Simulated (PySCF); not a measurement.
**[CHO2]− (formate(1-)): levels of theory compared**

We compute a comparison of 6 runs (B2PLYP/STO-6G, PBE/STO-6G, PBE0/STO-6G, wB97X-V/STO-6G, CCSDTQ/STO-6G, NEVPT2(2,2)/STO-6G) of [CHO2]− (formate(1-)). 

Program for the calculation: PySCF 2.14.0.

5 further runs of the same task are left out: 2 that didn't finish, 3 set aside as unsound or not needed.

## 1. The structure to begin with

The species is [CHO2]− (4 atoms), meant as a singlet with charge -1. As SMILES, `O=C[O-]`. One bond was lengthened or shortened from a relaxed shape.

Bond lengths: O1–C2 1.495 Å, C2–O3 1.246 Å, C2–H4 1.139 Å. Angles: O1–C2–O3 130.4°, O1–C2–H4 114.8°, O3–C2–H4 114.8°.

## 2. The energy at B2PLYP/STO-6G (run 1)

Contents of run.py:

```python
from pyscf import gto, dft, mp

mol = gto.Mole()
mol.atom = [
    ('O', (-1.418804, 0.029553, 0.500406)),
    ('C', (-0.008510, -0.020630, 0.007780)),
    ('O', (0.790720, -0.973690, -0.058790)),
    ('H', (0.401570, 0.973130, -0.367300)),
]
mol.charge = -1
mol.basis = 'sto-6g'
mol.spin = 0
mol.max_memory = 1860
mol.verbose = 4
mol.build()

calc0 = dft.RKS(mol, xc='0.53*HF + 0.47*B88, 0.73*LYP')
calc0.grids.level = 5
calc0.conv_tol = 1e-10
calc0.kernel()
if not calc0.converged:
    calc0 = calc0.newton().run(calc0.mo_coeff, calc0.mo_occ)

pt = mp.MP2(calc0, frozen=3).run()
e_tot = calc0.e_tot + 0.27 * pt.e_corr
print('PT2 part  %.8f' % (0.27 * pt.e_corr))
print('E(%s) = %.9f' % ('B2PLYP', e_tot))
```

Launch:

```sh
OMP_NUM_THREADS=1 python run.py
```

Log:

```text
PySCF version 2.14.0

[INPUT] num. atoms = 4
[INPUT] num. electrons = 24
[INPUT] charge = -1
[INPUT] spin (= nelec alpha-beta = 2S) = 0
[INPUT] symmetry False subgroup None
[INPUT] Mole.unit = angstrom
[INPUT] Symbol           X                Y                Z      unit          X                Y                Z       unit  Magmom
[INPUT]  1 O     -1.418804000000   0.029553000000   0.500406000000 AA   -2.681150984437   0.055847076159   0.945630291089 Bohr   0.0
[INPUT]  2 C     -0.008510000000  -0.020630000000   0.007780000000 AA   -0.016081569320  -0.038985049950   0.014702069249 Bohr   0.0
[INPUT]  3 O      0.790720000000  -0.973690000000  -0.058790000000 AA    1.494244241216  -1.840007430228  -0.111096998863 Bohr   0.0
[INPUT]  4 H      0.401570000000   0.973130000000  -0.367300000000 AA    0.758857319842   1.838949183598  -0.694096405553 Bohr   0.0

nuclear repulsion = 57.7830772971047
number of shells = 10
number of NR pGTOs = 96
number of NR cGTOs = 16
basis = sto-6g
ecp = {}

******** <class 'pyscf.dft.rks.RKS'> ********
method = RKS
initial guess = minao
damping factor = 0
level_shift factor = 0
DIIS = <class 'pyscf.scf.diis.CDIIS'>
diis_start_cycle = 1
diis_space = 8
diis_damp = 0
SCF conv_tol = 1e-10
SCF conv_tol_grad = None
SCF max_cycles = 50
direct_scf = True
direct_scf_tol = 1e-13
XC library pyscf.dft.libxc version 7.0.0
    S. Lehtola, C. Steigemann, M. J.T. Oliveira, and M. A.L. Marques.,  SoftwareX 7, 1–5 (2018)
XC functionals = 0.53*HF + 0.47*B88, 0.73*LYP
    A. D. Becke.,  Phys. Rev. A 38, 3098 (1988)
    C. Lee, W. Yang, and R. G. Parr.,  Phys. Rev. B 37, 785 (1988)
    B. Miehlich, A. Savin, H. Stoll, and H. Preuss.,  Chem. Phys. Lett. 157, 200 (1989)
radial grids:
    Treutler-Ahlrichs [JCP 102, 346 (1995); DOI:10.1063/1.469408] (M4) radial grids

becke partition: Becke, JCP 88, 2547 (1988); DOI:10.1063/1.454033
pruning grids: <function nwchem_prune>
grids dens level: 5
symmetrized grids: False
atomic radii adjust function: <function treutler_atomic_radii_adjust>
small_rho_cutoff = 0
Set gradient conv threshold to 1e-05
Initial guess from minao.
tot grids = 152480
init E= -188.054649847429
  HOMO = -0.291280129131713  LUMO = 0.0444631226576957  gap/eV = 9.13604
cycle= 1 E= -187.5670616707  delta_E= 0.488  |g|= 0.88  |ddm|= 2.73
  HOMO = 0.391252222107791  LUMO = 0.526660194841346  gap/eV = 3.68464
cycle= 2 E= -187.122993220254  delta_E= 0.444  |g|= 1.58  |ddm|= 2.89
  HOMO = 0.215760451532271  LUMO = 0.521183717608446  gap/eV = 8.31099
cycle= 3 E= -187.797121924669  delta_E= -0.674  |g|= 0.482  |ddm|=  2.1
  HOMO = 0.214124923305937  LUMO = 0.512514410450828  gap/eV = 8.11959
cycle= 4 E= -187.862874443014  delta_E= -0.0658  |g|= 0.0845  |ddm|= 0.664
  HOMO = 0.184020640501018  LUMO = 0.519596197745168  gap/eV = 9.13148
cycle= 5 E= -187.865984926689  delta_E= -0.00311  |g|= 0.0143  |ddm|= 0.157
  HOMO = 0.185679109709191  LUMO = 0.518911116600296  gap/eV = 9.06770
cycle= 6 E= -187.866078757598  delta_E= -9.38e-05  |g|= 0.00526  |ddm|= 0.0292
  HOMO = 0.186653638489055  LUMO = 0.518922053315407  gap/eV = 9.04148
cycle= 7 E= -187.866092364469  delta_E= -1.36e-05  |g|= 0.000609  |ddm|= 0.0133
  HOMO = 0.186558048300078  LUMO = 0.51888391259766  gap/eV = 9.04305
cycle= 8 E= -187.866092565991  delta_E= -2.02e-07  |g|= 4.61e-05  |ddm|= 0.00165
  HOMO = 0.186571725098049  LUMO = 0.518900072088596  gap/eV = 9.04311
cycle= 9 E= -187.866092567727  delta_E= -1.74e-09  |g|= 2.22e-05  |ddm|= 0.000142
  HOMO = 0.186574734558055  LUMO = 0.518896830237655  gap/eV = 9.04294
cycle= 10 E= -187.866092567933  delta_E= -2.06e-10  |g|= 3.09e-06  |ddm|= 5.49e-05
  HOMO = 0.186574130090266  LUMO = 0.518897658206083  gap/eV = 9.04298
cycle= 11 E= -187.866092567937  delta_E= -4.43e-12  |g|= 4.86e-07  |ddm|= 8.62e-06
  HOMO = 0.186574259411163  LUMO = 0.51889756672036  gap/eV = 9.04298
Extra cycle  E= -187.866092567937  delta_E= 1.71e-13  |g|= 4.32e-07  |ddm|= 1.25e-06
converged SCF energy = -187.866092567937

******** <class 'pyscf.mp.mp2.RMP2'> ********
nocc = 9, nmo = 13
frozen orbitals 3
E(RMP2) = -188.113337945111  E_corr = -0.247245377174236
E(SCS-RMP2) = -188.11427517504  E_corr = -0.248182607102963
E_corr(same-spin) = -0.0559752063532155
E_corr(oppo-spin) = -0.19127017082102
PT2 part  -0.06675625
E(B2PLYP) = -187.932848820
```

Run time: 1.8 s. Hardware: 1 thread of AMD EPYC 9R45 (Zen 5), shared host; peak memory 0.19 GiB.

## 3. The energy at PBE/STO-6G (run 2)

Contents of input.py:

```python
from pyscf import gto, dft

mol = gto.M(
    atom='''
O       -1.418804       0.029553       0.500406
C       -0.008510      -0.020630       0.007780
O        0.790720      -0.973690      -0.058790
H        0.401570       0.973130      -0.367300
''',
    verbose=4,
    basis='sto-6g',
    charge=-1,
    max_memory=1860,
)

mf = dft.RKS(mol, xc='pbe')
mf.grids.level = 5
mf.conv_tol = 1e-10
mf.kernel()
if not mf.converged:
    mf = mf.newton().run(mf.mo_coeff, mf.mo_occ)

etot = mf.e_tot
print('Final energy', etot)
```

Launch:

```sh
OMP_NUM_THREADS=1 python input.py
```

Log:

```text
PySCF version 2.14.0

[INPUT] num. atoms = 4
[INPUT] num. electrons = 24
[INPUT] charge = -1
[INPUT] spin (= nelec alpha-beta = 2S) = 0
[INPUT] symmetry False subgroup None
[INPUT] Mole.unit = angstrom
[INPUT] Symbol           X                Y                Z      unit          X                Y                Z       unit  Magmom
[INPUT]  1 O     -1.418804000000   0.029553000000   0.500406000000 AA   -2.681150984437   0.055847076159   0.945630291089 Bohr   0.0
[INPUT]  2 C     -0.008510000000  -0.020630000000   0.007780000000 AA   -0.016081569320  -0.038985049950   0.014702069249 Bohr   0.0
[INPUT]  3 O      0.790720000000  -0.973690000000  -0.058790000000 AA    1.494244241216  -1.840007430228  -0.111096998863 Bohr   0.0
[INPUT]  4 H      0.401570000000   0.973130000000  -0.367300000000 AA    0.758857319842   1.838949183598  -0.694096405553 Bohr   0.0

nuclear repulsion = 57.7830772971047
number of shells = 10
number of NR pGTOs = 96
number of NR cGTOs = 16
basis = sto-6g
ecp = {}

******** <class 'pyscf.dft.rks.RKS'> ********
method = RKS
initial guess = minao
damping factor = 0
level_shift factor = 0
DIIS = <class 'pyscf.scf.diis.CDIIS'>
diis_start_cycle = 1
diis_space = 8
diis_damp = 0
SCF conv_tol = 1e-10
SCF conv_tol_grad = None
SCF max_cycles = 50
direct_scf = True
direct_scf_tol = 1e-13
XC library pyscf.dft.libxc version 7.0.0
    S. Lehtola, C. Steigemann, M. J.T. Oliveira, and M. A.L. Marques.,  SoftwareX 7, 1–5 (2018)
XC functionals = pbe
    J. P. Perdew, K. Burke, and M. Ernzerhof.,  Phys. Rev. Lett. 77, 3865 (1996)
    J. P. Perdew, K. Burke, and M. Ernzerhof.,  Phys. Rev. Lett. 78, 1396 (1997)
    J. P. Perdew, K. Burke, and M. Ernzerhof.,  Phys. Rev. Lett. 77, 3865 (1996)
    J. P. Perdew, K. Burke, and M. Ernzerhof.,  Phys. Rev. Lett. 78, 1396 (1997)
radial grids:
    Treutler-Ahlrichs [JCP 102, 346 (1995); DOI:10.1063/1.469408] (M4) radial grids

becke partition: Becke, JCP 88, 2547 (1988); DOI:10.1063/1.454033
pruning grids: <function nwchem_prune>
grids dens level: 5
symmetrized grids: False
atomic radii adjust function: <function treutler_atomic_radii_adjust>
small_rho_cutoff = 0
Set gradient conv threshold to 1e-05
[... 1 set-up line as earlier in the session ...]
tot grids = 152480
init E= -188.332240794776
  HOMO = -0.265373683176485  LUMO = -0.0289599470459961  gap/eV = 6.43315
cycle= 1 E= -187.712083890972  delta_E= 0.62  |g|=  0.9  |ddm|= 2.78
  HOMO = 0.485530435835776  LUMO = 0.5924271575723  gap/eV = 2.90881
cycle= 2 E= -183.075870843501  delta_E= 4.64  |g|= 3.46  |ddm|= 6.16
  HOMO = 0.377752528670276  LUMO = 0.499512354924905  gap/eV = 3.31325
cycle= 3 E= -187.186041231269  delta_E= -4.11  |g|=  1.7  |ddm|= 5.82
  HOMO = 0.361472372759074  LUMO = 0.450206691465187  gap/eV = 2.41458
cycle= 4 E= -187.902899697424  delta_E= -0.717  |g|= 0.604  |ddm|= 2.27
  HOMO = 0.345942688849352  LUMO = 0.445289971706146  gap/eV = 2.70338
cycle= 5 E= -188.006449337737  delta_E= -0.104  |g|= 0.162  |ddm|= 0.557
  HOMO = 0.328527183262652  LUMO = 0.431675472746754  gap/eV = 2.80681
cycle= 6 E= -188.01305902123  delta_E= -0.00661  |g|= 0.0798  |ddm|= 0.172
  HOMO = 0.326268390108242  LUMO = 0.434164890940318  gap/eV = 2.93601
cycle= 7 E= -188.015000525352  delta_E= -0.00194  |g|= 0.0186  |ddm|= 0.077
  HOMO = 0.324346243278354  LUMO = 0.433926661136782  gap/eV = 2.98184
cycle= 8 E= -188.015112591086  delta_E= -0.000112  |g|= 0.00339  |ddm|= 0.028
  HOMO = 0.324659207930181  LUMO = 0.433967985090106  gap/eV = 2.97444
cycle= 9 E= -188.015116452203  delta_E= -3.86e-06  |g|= 0.000271  |ddm|= 0.00473
  HOMO = 0.324642039167896  LUMO = 0.433968717729586  gap/eV = 2.97493
cycle= 10 E= -188.015116476908  delta_E= -2.47e-08  |g|= 2.02e-05  |ddm|= 0.000324
  HOMO = 0.324640687848784  LUMO = 0.433968767180909  gap/eV = 2.97497
cycle= 11 E= -188.015116477044  delta_E= -1.37e-10  |g|= 4.33e-07  |ddm|= 2.52e-05
  HOMO = 0.324640649394477  LUMO = 0.43396876222725  gap/eV = 2.97497
cycle= 12 E= -188.015116477044  delta_E= -1.71e-13  |g|= 1.28e-08  |ddm|= 5.8e-07
  HOMO = 0.324640654269051  LUMO = 0.433968761467985  gap/eV = 2.97497
Extra cycle  E= -188.015116477044  delta_E= 5.68e-14  |g|= 7.1e-08  |ddm|= 1.06e-07
converged SCF energy = -188.015116477044
Final energy -188.01511647704433
```

Wall time 1.7 s (1 thread of AMD EPYC 9R45 (Zen 5), shared host); peak memory 0.18 GiB.

## 4. The energy at PBE0/STO-6G (run 3)

Contents of input.xyz:

```xyz
4

O     -1.418804     0.029553     0.500406
C     -0.008510    -0.020630     0.007780
O      0.790720    -0.973690    -0.058790
H      0.401570     0.973130    -0.367300
```

Contents of run.py:

```python
from pyscf import gto, dft

mol = gto.Mole()
mol.atom = 'input.xyz'
mol.basis = 'sto-6g'
mol.verbose = 3
mol.spin = 0
mol.charge = -1
mol.max_memory = 1860
mol.build()

mf = dft.RKS(mol, xc='pbe0')
mf.conv_tol = 1e-10
mf.grids.level = 5
mf.kernel()
if not mf.converged:
    mf = mf.newton().run(mf.mo_coeff, mf.mo_occ)

energy = mf.e_tot
print('Final energy', energy)
```

Launch:

```sh
OMP_NUM_THREADS=1 python run.py
```

Log:

```text
converged SCF energy = -188.01647560644
Final energy -188.01647560643983
```

Wall time 1.6 s (1 thread of AMD EPYC 9R45 (Zen 5), shared host); peak memory 0.18 GiB.

Runs 4 to 5 aren't shown in full; the table further down has their settings and results.

## 5. The energy at NEVPT2(2,2)/STO-6G (run 6)

Contents of run.py:

```python
import numpy
from pyscf import gto, scf, mp, mcscf, mrpt

molecule = gto.M(
    atom='O -1.418804 0.029553 0.500406; C -0.008510 -0.020630 0.007780; O 0.790720 -0.973690 -0.058790; H 0.401570 0.973130 -0.367300',
    verbose=3,
    basis='sto-6g',
    max_memory=1860,
    charge=-1,
)

mf = molecule.RHF()
mf.conv_tol = 1e-10
mf.kernel()
if not mf.converged:
    mf = mf.newton().run(mf.mo_coeff, mf.mo_occ)

pt = mp.MP2(scf.addons.convert_to_uhf(mf)).run()
noons, natorbs = mcscf.addons.make_natural_orbitals(pt)
print('natural occupations', numpy.round(noons[:40], 4))
cas = mcscf.CASSCF(mf, 2, 2)
cas.fix_spin_(ss=0.0)
cas.natorb = True
cas.kernel(natorbs)
e_pt2 = mrpt.NEVPT(cas).kernel()
energy = cas.e_tot + e_pt2
print('Final energy', energy)
```

Launch:

```sh
OMP_NUM_THREADS=1 python run.py
```

Log:

```text
converged SCF energy = -187.211880495802
E(UMP2) = -187.369856002299  E_corr = -0.157975506497035
E(SCS-UMP2) = -187.37142821502  E_corr = -0.159547719217932
natural occupations [2.     2.     2.     1.9985 1.9983 1.995  1.9918 1.9891 1.9802 1.9689
 1.9635 1.9456 0.0874 0.0408 0.0226 0.0184]
CASSCF energy = -187.251596426345
CASCI E = -187.251596426345  E(CI) = -0.625574292725844  S^2 = 0.0000000
Sr    (-1)',   E = -0.00000000000052
Si    (+1)',   E = -0.00000000001737
Sijrs (0)  ,   E = -0.05458247911561
Sijr  (+1) ,   E = -0.02972355568114
Srsi  (-1) ,   E = -0.00028900272601
Srs   (-2) ,   E = -0.00012133376816
Sij   (+2) ,   E = -0.00405948084139
Sir   (0)' ,   E = -0.02695518644758
Nevpt2 Energy = -0.115731038597778
Final energy -187.36732746494263
```

Wall time 0.56 s (1 thread of AMD EPYC 9R45 (Zen 5), shared host); peak memory 0.12 GiB.

## 6. All runs side by side

```
run               level  frozen core orbitals  nlc grid  energy (Eh)  HOMO energy (eV)  LUMO energy (eV)  HOMO–LUMO gap (eV)  wall time
  1       B2PLYP/STO-6G                     3         –  -187.932849              5.08             14.12                9.04      1.8 s
  2          PBE/STO-6G                     –         –  -188.015116              8.83             11.81                2.97      1.7 s
  3         PBE0/STO-6G                     –         –  -188.016476              6.73             12.68                5.95      1.6 s
  4      wB97X-V/STO-6G                     –         1  -188.147213              4.30             15.18               10.87       12 s
  5       CCSDTQ/STO-6G                     3         –  -187.410578              2.58             16.84               14.27       11 s
  6  NEVPT2(2,2)/STO-6G                     –         –  -187.367327              2.58             16.84               14.27     0.56 s
```

## 7. Outcome

| quantity | value |
| --- | --- |
| run 6: total energy | -187.36733 Eh |
| run 6: HOMO energy (Hartree–Fock orbitals) | 2.58 eV |
| run 6: LUMO energy (Hartree–Fock orbitals) | 16.84 eV |
| run 6: HOMO–LUMO gap (to an unbound level, set by the basis) | 14.27 eV |

In words: Over runs 1, 2, 3, 4 the HOMO–LUMO gap runs from 2.97 eV (PBE/STO-6G) to 10.87 eV (wB97X-V/STO-6G). The empty levels of an anion lie above zero and hang on the basis. Totals of different functionals can't be ranked against each other. In runs 1, 2, 3, 4, 5, 6 the HOMO lies above zero, so the outermost electron may be held by the basis alone. In runs 1, 2, 3, 4, 5, 6 the basis is minimal, so the values are rough. All runs together took 29 s, the longest 12 s.
